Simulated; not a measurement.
In PBEsol in a plane-wave PAW code, CdTe in the zinc blende structure (F-43m) relaxes to a = 6.490 Å. Cd has 4 nearest neighbours from 2.81 Å (tetrahedral); Te has 4 nearest neighbours from 2.81 Å (tetrahedral). Its formation energy from the elements is -0.38 eV/atom, with no fitted shifts.

The Kohn–Sham gap is 0.65 eV (direct). The valence maximum lies at Γ and the conduction minimum at Γ. The screened hybrid HSE06 puts the gap at 1.62 eV. Gap from PBEsol with spin–orbit coupling: 0.37 eV. Electrons at the band edge weigh 0.054 mₑ (isotropic).

The bulk modulus is 41.3 GPa. The relaxed-ion elastic constants in GPa are C11 = 52.8, C12 = 35.7, C44 = 19.8. The elastic constants imply a Debye temperature near 161 K. Perturbation theory gives ε∞ = 9.06. Born charges are Cd +2.19, Te -2.19 e.

Measured, for comparison: gap (eV) 1.63 [direct; static lattice; as given in Anna Miglio, Véronique Brousseau-Couture, Emile Godbout et al., npj Computational Materials (2020), arXiv:2011.12765] against 0.65 (0.37 with spin–orbit coupling); HSE06 1.62; a (Å) 6.480 [room temperature; as given in M J Lucero, T M Henderson, G E Scuseria, Journal of Physics Condensed Matter (2012), arXiv:1111.4515] against 6.490; B₀ (GPa) 43.7 [room temperature; as given in arXiv:2303.01780] against 41.3. The calculation is for a static lattice.

The PBEsol relaxation kept the symmetry of its start. The references are the lowest solids computed at this level, not always the standard phases. Spin–orbit coupling is left out wherever it is not named.

Potentials: the earlier of the program's two PAW sets. The files were generated under PBE; for other functionals the program regenerates the frozen cores, and for LDA and PBEsol the local potential too.
